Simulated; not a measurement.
# C2H4O2S: a spread of methods and bases

How do the results and run time of C2H4O2S respond when the settings are drawn wide?

Program: an electronic-structure code, Gaussian basis. Level of theory: the settings change from run to run. These are calculated values, not measurements.

## 1. The relaxed structure

An earlier PBE0-D4 in a triple-zeta def2 set relaxation fixed the geometry.

SMILES `O=C(O)CS`, 9 atoms, charge 0, spin multiplicity 1.

Atoms are counted from 1 here; the program's logs count them from 0.

Bond lengths: O1–C2 1.199 Å, C2–O3 1.344 Å, C2–C4 1.502 Å, O3–H6 0.967 Å, C4–S5 1.812 Å, C4–H7 1.088 Å, C4–H8 1.090 Å, S5–H9 1.342 Å. Angles: O1–C2–O3 123.1°, O1–C2–C4 125.4°, O3–C2–C4 111.5°, C2–O3–H6 106.8°, C2–C4–S5 111.7°, C2–C4–H7 108.3°, C2–C4–H8 110.8°, S5–C4–H7 106.1°, S5–C4–H8 110.2°, H7–C4–H8 109.6°, C4–S5–H9 96.2°.

## 2. wPBEh/def2-TZVPD

Options: unrestricted orbitals, a grid of angular degree 47, high accuracy.

The input, in.yaml:

```yaml
crystal:
  periodic: [false, false, false]
  atoms:
    - {symbol: O, position_ang: [1.116233, -1.345635, 0.923374]}
    - {symbol: C, position_ang: [0.690626, -0.425668, 0.283806]}
    - {symbol: O, position_ang: [1.307764, 0.766299, 0.210848]}
    - {symbol: C, position_ang: [-0.574977, -0.440212, -0.524157]}
    - {symbol: S, position_ang: [-1.895095, 0.503669, 0.282984]}
    - {symbol: H, position_ang: [2.091788, 0.709789, 0.774633]}
    - {symbol: H, position_ang: [-0.930337, -1.466880, -0.584069]}
    - {symbol: H, position_ang: [-0.398081, -0.055564, -1.528788]}
    - {symbol: H, position_ang: [-1.319323, 1.708001, 0.144269]}
basis:
  gaussian: {orbitals: def2-TZVPD, final_grid: {core_spheres: 20, valence_spheres: 16, degree: 47}}
magnetization: {spin_polarized: true, initial_magnetization: 0}
hamiltonian: {xc: {name: wPBEh}}
accuracy: high
output: {forces: true}
```

Run with:

```
dft run in.yaml --threads 2 --pin off --events-out ev --progress --plain --max-ram 4352MiB
```

Standard output, shortened:

```text
Functional definition: wPBEh
  name "wPBEh"
  cite "Heyd, Scuseria & Ernzerhof, J. Chem. Phys. 118, 8207 (2003) doi:10.1063/1.1564060"
  cite "Krukau, Vydrov, Izmaylov & Scuseria, J. Chem. Phys. 125, 224106 (2006) doi:10.1063/1.2404663"
  cite "Heyd & Scuseria, J. Chem. Phys. 120, 7274 (2004) doi:10.1063/1.1668634"
  cite "Ernzerhof & Perdew, J. Chem. Phys. 109, 3313 (1998) doi:10.1063/1.476928"
  cite "Perdew, Burke & Ernzerhof, Phys. Rev. Lett. 77, 3865 (1996) doi:10.1103/PhysRevLett.77.3865"
  parent pbe
[...]
3873 factors; integrals over basis functions are off by at most 4.1e-9 eV
158 factors; integrals over basis functions are off by at most 1.3e-9 eV
[...]
mean field -17062.40916779 eV, -627.0319715998 hartree, gradient 2.6e-8 eV, S^2 0.000000; 0 other end points of the search recorded, 0 dependent functions left out
[...]
reference -17062.40917390 eV, -627.0319718244 hartree; 24, 24 occupied and 212, 212 virtual orbitals, 3873 factors
Total energy: -17062.40917390 eV, -627.0319718244 hartree
Atom 0 at     1.116233    -1.345635     0.923374 Å, force     0.010969    -0.011062     0.007236 eV/Å
Atom 1 at     0.690626    -0.425668     0.283806 Å, force    -0.029519    -0.012243    -0.018160 eV/Å
Atom 2 at     1.307764     0.766299     0.210848 Å, force     0.025165     0.002803     0.008007 eV/Å
Atom 3 at    -0.574977    -0.440212    -0.524157 Å, force     0.011126    -0.032651    -0.011667 eV/Å
Atom 4 at    -1.895095     0.503669     0.282984 Å, force    -0.030329     0.014324     0.004071 eV/Å
Atom 5 at     2.091788     0.709789     0.774633 Å, force     0.022554     0.021368     0.004388 eV/Å
Atom 6 at    -0.930337    -1.466880    -0.584069 Å, force     0.000487     0.006813    -0.003962 eV/Å
Atom 7 at    -0.398081    -0.055564    -1.528788 Å, force    -0.001867    -0.001256     0.007481 eV/Å
Atom 8 at    -1.319323     1.708001     0.144269 Å, force    -0.008587     0.011903     0.002607 eV/Å
Dipole moment:     0.131403     0.313839    -0.279579 e Å
```

It took 42 s on 2 threads of Arm Neoverse V2, shared host; peak memory 1.9 GiB.

Largest force 0.037 eV/Å, dipole 2.12 D, ⟨S²⟩ 0.000.

## 3. B2PLYP/aug-pcseg-2

Set apart from the defaults: atoms shaken by 0.03 Å.

The input, in.yaml:

```yaml
crystal:
  periodic: [false, false, false]
  atoms:
    - {symbol: O, position_ang: [1.042585, -1.362278, 0.951669]}
    - {symbol: C, position_ang: [0.686408, -0.413124, 0.219584]}
    - {symbol: O, position_ang: [1.288803, 0.736007, 0.227215]}
    - {symbol: C, position_ang: [-0.555800, -0.440150, -0.540580]}
    - {symbol: S, position_ang: [-1.906276, 0.491443, 0.272607]}
    - {symbol: H, position_ang: [2.055522, 0.709605, 0.763407]}
    - {symbol: H, position_ang: [-0.958041, -1.469829, -0.565431]}
    - {symbol: H, position_ang: [-0.424169, -0.102565, -1.551694]}
    - {symbol: H, position_ang: [-1.330088, 1.681467, 0.133966]}
basis:
  gaussian: {orbitals: aug-pcseg-2}
hamiltonian: {xc: {name: B2PLYP}}
```

Same command.

Standard output, shortened:

```text
Functional definition: B2PLYP
  name "B2PLYP"
  cite "Grimme, J. Chem. Phys. 124, 034108 (2006) doi:10.1063/1.2148954"
  cite "Becke, Phys. Rev. A 38, 3098 (1988) doi:10.1103/PhysRevA.38.3098"
  cite "Lee, Yang & Parr, Phys. Rev. B 37, 785 (1988) doi:10.1103/PhysRevB.37.785"
[...]
2029 factors; integrals over basis functions are off by at most 9.1e-4 eV
[...]
mean field -17055.19701564 eV, -626.7669298969 hartree, gradient 9.1e-6 eV, S^2 0.000000; 0 other end points of the search recorded, 0 dependent functions left out
9 core orbitals not correlated: weight in the atoms' cores, before any rotation towards them, 1.000 or more for the frozen orbitals, at most 0.000 for the correlated occupied ones
reference -17055.19720468 eV, -626.7669368441 hartree; 15, 15 occupied and 302, 302 virtual orbitals, 2029 factors
second order -31.95410099 eV of doubles, -0.00000000 eV of singles
Total energy: -17063.82481195 eV, -627.0839955632 hartree
```

Wall time 23 s (2 threads of Arm Neoverse V2, shared host); peak memory 1.4 GiB.

## 4. PBE0-DH/aug-pcseg-2

This run has high accuracy.

The input, in.yaml:

```yaml
crystal:
  periodic: [false, false, false]
  atoms:
    - {symbol: O, position_ang: [1.116233, -1.345635, 0.923374]}
    - {symbol: C, position_ang: [0.690626, -0.425668, 0.283806]}
    - {symbol: O, position_ang: [1.307764, 0.766299, 0.210848]}
    - {symbol: C, position_ang: [-0.574977, -0.440212, -0.524157]}
    - {symbol: S, position_ang: [-1.895095, 0.503669, 0.282984]}
    - {symbol: H, position_ang: [2.091788, 0.709789, 0.774633]}
    - {symbol: H, position_ang: [-0.930337, -1.466880, -0.584069]}
    - {symbol: H, position_ang: [-0.398081, -0.055564, -1.528788]}
    - {symbol: H, position_ang: [-1.319323, 1.708001, 0.144269]}
basis:
  gaussian: {orbitals: aug-pcseg-2}
hamiltonian: {xc: {name: PBE0-DH}}
accuracy: high
```

Same command.

Standard output, shortened:

```text
Functional definition: PBE0-DH
  name "PBE0-DH"
  cite "Brémond & Adamo, J. Chem. Phys. 135, 024106 (2011) doi:10.1063/1.3604569"
  cite "Perdew, Burke & Ernzerhof, Phys. Rev. Lett. 77, 3865 (1996) doi:10.1103/PhysRevLett.77.3865"
[...]
4999 factors; integrals over basis functions are off by at most 3.9e-9 eV
[...]
mean field -17056.77208608 eV, -626.8248126681 hartree, gradient 5.1e-8 eV, S^2 0.000000; 0 other end points of the search recorded, 0 dependent functions left out
9 core orbitals not correlated: weight in the atoms' cores, before any rotation towards them, 1.000 or more for the frozen orbitals, at most 0.000 for the correlated occupied ones
reference -17056.77208968 eV, -626.8248128003 hartree; 15, 15 occupied and 302, 302 virtual orbitals, 4999 factors
second order -32.19431514 eV of doubles, -0.00000000 eV of singles
Total energy: -17060.79637907 eV, -626.9727027077 hartree
```

Wall time 71 s (2 threads of Arm Neoverse V2, shared host); peak memory 3.5 GiB.

## 5. B2GP-PLYP/def2-mTZVPP

Set apart from the defaults: the search for lower states set to off.

in.yaml, as its differences from that of step 4:

```diff
@@ -13,4 +13,4 @@
 basis:
-  gaussian: {orbitals: aug-pcseg-2}
-hamiltonian: {xc: {name: PBE0-DH}}
-accuracy: high
+  gaussian: {orbitals: def2-mTZVPP}
+hamiltonian: {xc: {name: B2GP-PLYP}}
+scf: {lower_state_search: off}
```

Same command.

Standard output, shortened:

```text
Functional definition: B2GP-PLYP
  name "B2GP-PLYP"
  cite "Karton, Tarnopolsky, Lamère, Schatz & Martin, J. Phys. Chem. A 112, 12868 (2008) doi:10.1021/jp801805p"
  cite "Becke, Phys. Rev. A 38, 3098 (1988) doi:10.1103/PhysRevA.38.3098"
  cite "Lee, Yang & Parr, Phys. Rev. B 37, 785 (1988) doi:10.1103/PhysRevB.37.785"
[...]
1216 factors; integrals over basis functions are off by at most 1.2e-3 eV
[...]
mean field -17050.22013901 eV, -626.5840330542 hartree, gradient 4.5e-6 eV, S^2 0.000000; 0 other end points of the search recorded, 0 dependent functions left out
9 core orbitals not correlated: weight in the atoms' cores, before any rotation towards them, 1.000 or more for the frozen orbitals, at most 0.000 for the correlated occupied ones
reference -17050.22024471 eV, -626.5840369388 hartree; 15, 15 occupied and 109, 109 virtual orbitals, 1216 factors
second order -26.43322340 eV of doubles, -0.00000000 eV of singles
Total energy: -17059.73620514 eV, -626.9337420342 hartree
Checks for a lower state left out: stability, starts, cluster_reference, orbital_swaps, neighbouring_geometries, increment
```

Wall time 2 s (2 threads of Arm Neoverse V2, shared host).

## 6. PBE0-DH/STO-3G

in.yaml, as its differences from that of step 5:

```diff
@@ -13,4 +13,3 @@
 basis:
-  gaussian: {orbitals: def2-mTZVPP}
-hamiltonian: {xc: {name: B2GP-PLYP}}
-scf: {lower_state_search: off}
+  gaussian: {orbitals: STO-3G}
+hamiltonian: {xc: {name: PBE0-DH}}
```

Same command.

Standard output, shortened:

```text
Functional definition: PBE0-DH
  name "PBE0-DH"
  cite "Brémond & Adamo, J. Chem. Phys. 135, 024106 (2011) doi:10.1063/1.3604569"
  cite "Perdew, Burke & Ernzerhof, Phys. Rev. Lett. 77, 3865 (1996) doi:10.1103/PhysRevLett.77.3865"
[...]
443 factors; integrals over basis functions are off by at most 3.7e-5 eV
[...]
mean field -16852.31434611 eV, -619.3111293107 hartree, gradient 9.5e-6 eV, S^2 0.000000; 0 other end points of the search recorded, 0 dependent functions left out
9 core orbitals not correlated: weight in the atoms' cores, before any rotation towards them, 1.000 or more for the frozen orbitals, at most 0.000 for the correlated occupied ones
reference -16852.31435583 eV, -619.3111296677 hartree; 15, 15 occupied and 9, 9 virtual orbitals, 443 factors
second order -8.34217348 eV of doubles, -0.00000000 eV of singles
Total energy: -16853.35712751 eV, -619.3494508203 hartree
```

Run time: 0.8 s. Hardware: 2 threads of Arm Neoverse V2, shared host.

## 7. wB97/STO-3G

Set apart from the defaults: multiplicity 3, density fitting with def2-universal-jkfit.

in.yaml, as its differences from that of step 6:

```diff
@@ -13,3 +13,4 @@
 basis:
-  gaussian: {orbitals: STO-3G}
-hamiltonian: {xc: {name: PBE0-DH}}
+  gaussian: {orbitals: STO-3G, fitting: {mean_field: def2-universal-jkfit}}
+magnetization: {spin_polarized: true, initial_magnetization: 2}
+hamiltonian: {xc: {name: wB97}}
```

Launched as before.

Standard output, shortened:

```text
Functional definition: wB97
  name "wB97"
  cite "Chai & Head-Gordon, J. Chem. Phys. 128, 084106 (2008) doi:10.1063/1.2834918"
  cite "Becke, J. Chem. Phys. 107, 8554 (1997) doi:10.1063/1.475007"
[...]
  # The coefficients of nought are those of the uniform gas.
[...]
      + integral(e_c_pw_opposite_spin*poly(b97_u_opposite, 1, cos1, cos2, cos3, cos4))
504 factors; integrals over basis functions are off by at most 8.7e-3 eV
504 factors; integrals over basis functions are off by at most 3.7e-7 eV
[...]
mean field -16860.12126486 eV, -619.5980282828 hartree, gradient 4.2e-5 eV, S^2 2.002647; 2 other end points of the search recorded, 0 dependent functions left out
reference -16860.12125962 eV, -619.5980280903 hartree; 25, 23 occupied and 8, 10 virtual orbitals, 504 factors
Total energy: -16860.12125962 eV, -619.5980280903 hartree
```

Wall time 3.6 s (2 threads of Arm Neoverse V2, shared host).

⟨S²⟩ 2.003.

## 8. B2PLYP/def2-TZVPD

Options: unrestricted orbitals, a grid of angular degree 11, finite nuclei, a point charge of 2.00 e beside it, relativity set to scalar, the search for lower states set to full.

in.yaml, as its differences from that of step 7:

```diff
@@ -13,4 +13,5 @@
 basis:
-  gaussian: {orbitals: STO-3G, fitting: {mean_field: def2-universal-jkfit}}
-magnetization: {spin_polarized: true, initial_magnetization: 2}
-hamiltonian: {xc: {name: wB97}}
+  gaussian: {orbitals: def2-TZVPD, final_grid: {core_spheres: 5, valence_spheres: 4, degree: 11}, nuclear_model: gaussian, point_charges: [{charge: 2.00, position_ang: [5.269, 0.282, -0.446]}]}
+magnetization: {spin_polarized: true, initial_magnetization: 0}
+hamiltonian: {xc: {name: B2PLYP}, pseudopotentials: {relativity: scalar}}
+scf: {lower_state_search: full}
```

Launched as before.

Standard output, shortened:

```text
Functional definition: B2PLYP
  name "B2PLYP"
  cite "Grimme, J. Chem. Phys. 124, 034108 (2006) doi:10.1063/1.2148954"
  cite "Becke, Phys. Rev. A 38, 3098 (1988) doi:10.1103/PhysRevA.38.3098"
  cite "Lee, Yang & Parr, Phys. Rev. B 37, 785 (1988) doi:10.1103/PhysRevB.37.785"
[...]
1557 factors; integrals over basis functions are off by at most 9.4e-4 eV
[...]
a density is far from that of the atoms, so the factors are made again for it
1663 factors; integrals over basis functions are off by at most 9.0e-4 eV
[...]
mean field -17085.43972859 eV, -627.8783290986 hartree, gradient 3.2e-6 eV, S^2 0.733462; 10 other end points of the search recorded, 0 dependent functions left out
9 core orbitals not correlated: weight in the atoms' cores, before any rotation towards them, 1.000 or more for the frozen orbitals, at most 0.000 for the correlated occupied ones
reference -17085.43991838 eV, -627.8783360732 hartree; 15, 15 occupied and 212, 212 virtual orbitals, 1663 factors
second order -31.77450219 eV of doubles, -0.00000000 eV of singles
Total energy: -17094.01903397 eV, -628.1936127560 hartree
Relativity: scalar
```

It took 2 min on 2 threads of Arm Neoverse V2, shared host; peak memory 1.1 GiB.

⟨S²⟩ 0.733. The spin excess of 0.73 shows a contaminated determinant.

## 9. RPA/cc-pVTZ

Set apart from the defaults: correlated electrons set to outside_noble_gas, high accuracy.

in.yaml, as its differences from that of step 8:

```diff
@@ -13,5 +13,5 @@
 basis:
-  gaussian: {orbitals: def2-TZVPD, final_grid: {core_spheres: 5, valence_spheres: 4, degree: 11}, nuclear_model: gaussian, point_charges: [{charge: 2.00, position_ang: [5.269, 0.282, -0.446]}]}
-magnetization: {spin_polarized: true, initial_magnetization: 0}
-hamiltonian: {xc: {name: B2PLYP}, pseudopotentials: {relativity: scalar}}
-scf: {lower_state_search: full}
+  gaussian: {orbitals: cc-pVTZ}
+hamiltonian: {xc: {name: HF}}
+correlation: {method: rpa, electrons: outside_noble_gas}
+accuracy: high
```

Same command.

Standard output:

```text
Functional definition: HF
  name "HF"
  cite "Fock, Z. Phys. 61, 126 (1930) doi:10.1007/BF01340294"
  parent pbe
  exchange = exact_x
  correlation = 0
3770 factors; integrals over basis functions are off by at most 3.5e-9 eV
mean field evaluation 1: about -17015.0552 eV, gradient 4.3e1 eV
mean field evaluation 2: about -17015.3574 eV, gradient 4.3e1 eV
mean field evaluation 4: about -17019.0917 eV, gradient 4.6e0 eV
mean field evaluation 8: about -17019.1744 eV, gradient 5.3e-1 eV
mean field evaluation 16: about -17019.1764 eV, gradient 1.2e-6 eV
mean field -17019.17638263 eV, -625.4431960496 hartree, gradient 3.7e-8 eV, S^2 0.000000; 0 other end points of the search recorded, 0 dependent functions left out
9 core orbitals not correlated: weight in the atoms' cores, before any rotation towards them, 1.000 or more for the frozen orbitals, at most 0.000 for the correlated occupied ones
reference -17019.17638263 eV, -625.4431960496 hartree; 15, 15 occupied and 186, 186 virtual orbitals, 3770 factors
Total energy: -17049.70220577 eV, -626.5649993589 hartree
```

It took 29 s on 2 threads of Arm Neoverse V2, shared host; peak memory 1.4 GiB.

## 10. SVWN5/def2-mTZVPP

This run has charge -1, multiplicity 2, relativity set to none.

in.yaml, as its differences from that of step 9:

```diff
@@ -13,5 +13,6 @@
 basis:
-  gaussian: {orbitals: cc-pVTZ}
-hamiltonian: {xc: {name: HF}}
-correlation: {method: rpa, electrons: outside_noble_gas}
-accuracy: high
+  gaussian: {orbitals: def2-mTZVPP}
+total_charge: -1
+magnetization: {spin_polarized: true, initial_magnetization: 1}
+hamiltonian: {xc: {name: SVWN5}, pseudopotentials: {relativity: none}}
+output: {forces: true}
```

Same command.

Standard output, shortened:

```text
Functional definition: SVWN5
  name "SVWN5"
  cite "Dirac, Proc. Camb. Phil. Soc. 26, 376 (1930) doi:10.1017/S0305004100016108"
  cite "Slater, Phys. Rev. 81, 385 (1951) doi:10.1103/PhysRev.81.385"
  cite "Vosko, Wilk & Nusair, Can. J. Phys. 58, 1200 (1980) doi:10.1139/p80-159"
[...]
1150 factors; their error is unknown
[...]
mean field -16984.72927372 eV, -624.1772881462 hartree, gradient 1.4e-5 eV, S^2 0.750775; 2 other end points of the search recorded, 0 dependent functions left out
[...]
reference -16984.72930244 eV, -624.1772892015 hartree; 25, 24 occupied and 108, 109 virtual orbitals, 1150 factors
Total energy: -16984.72930244 eV, -624.1772892015 hartree
Atom 0 at     1.116233    -1.345635     0.923374 Å, force     1.732854    -3.047776     3.127927 eV/Å
Atom 1 at     0.690626    -0.425668     0.283806 Å, force    -3.099063     0.359035    -4.397171 eV/Å
Atom 2 at     1.307764     0.766299     0.210848 Å, force     0.518156     2.222349    -0.238407 eV/Å
Atom 3 at    -0.574977    -0.440212    -0.524157 Å, force     3.883615    -0.772052     0.052948 eV/Å
Atom 4 at    -1.895095     0.503669     0.282984 Å, force    -3.585562     1.331409     1.495585 eV/Å
Atom 5 at     2.091788     0.709789     0.774633 Å, force     0.312144    -0.190295     0.412723 eV/Å
Atom 6 at    -0.930337    -1.466880    -0.584069 Å, force    -0.138539    -0.310388     0.021650 eV/Å
Atom 7 at    -0.398081    -0.055564    -1.528788 Å, force    -0.172124     0.232625    -0.329881 eV/Å
Atom 8 at    -1.319323     1.708001     0.144269 Å, force     0.548519     0.175092    -0.145375 eV/Å
Dipole moment:     0.301016     0.298950    -0.268119 e Å
```

Run time: 2.5 s. Hardware: 2 threads of Arm Neoverse V2, shared host.

Largest force 5.391 eV/Å, ⟨S²⟩ 0.751.

## 11. All runs side by side

| level | charge | multiplicity | geometry | functions | energy (eV) | time |
| --- | --- | --- | --- | --- | --- | --- |
| wPBEh/def2-TZVPD | 0 | 1 | relaxed | 236 | -17062.409 | 42 s |
| B2PLYP/aug-pcseg-2 | 0 | 1 | shaken | 326 | -17063.825 | 23 s |
| PBE0-DH/aug-pcseg-2 | 0 | 1 | relaxed | 326 | -17060.796 | 71 s |
| B2GP-PLYP/def2-mTZVPP | 0 | 1 | relaxed | 133 | -17059.736 | 2 s |
| PBE0-DH/STO-3G | 0 | 1 | relaxed | 33 | -16853.357 | 0.8 s |
| wB97/STO-3G | 0 | 3 | relaxed | 33 | -16860.121 | 3.6 s |
| B2PLYP/def2-TZVPD | 0 | 1 | relaxed, point charge | 236 | -17094.019 | 2 min |
| RPA/cc-pVTZ | 0 | 1 | relaxed | 210 | -17049.702 | 29 s |
| SVWN5/def2-mTZVPP | -1 | 2 | relaxed | 133 | -16984.729 | 2.5 s |

## 12. What came out

```
                                         quantity                     value
                                             runs                         9
                                         quickest     PBE0-DH/STO-3G, 0.8 s
                                          slowest  B2PLYP/def2-TZVPD, 2 min
spread of total energies, same state and geometry                  209.1 eV
```

**Reading.** Run time spans a factor of 148, from PBE0-DH/STO-3G to B2PLYP/def2-TZVPD. The jobs differ in tasks and options as well as level. The totals spread over 209 eV; they can't be compared across methods or bases. At the PBE0-D4/def2-TZVP geometry and in the same state, runs without warnings or point charges leave forces up to 0.04 eV/Å (wPBEh/def2-TZVPD).
